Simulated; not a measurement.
**Question.** CuCl (zinc blende, F-43m) is relaxed with PBE (plane waves, PAW). What lattice parameters of the conventional cell result?

**Answer.** a = 5.424 Å.

**Question.** Is it a metal or does it have a gap at this level?

**Answer.** A gap of 0.53 eV, direct.

Measured, for comparison: gap (eV) 3.39 [0 K or low temperature; 2 K; as given in arXiv:1206.3780] against 0.53; a (Å) 5.409 [0 K or low temperature; extrapolated to low temperature; as given in arXiv:1206.3780] against 5.424. The calculation is for a static lattice.

Symmetry was held in the PBE relaxation. The run is not spin-polarised.

Potentials: the later of the program's two PAW sets.
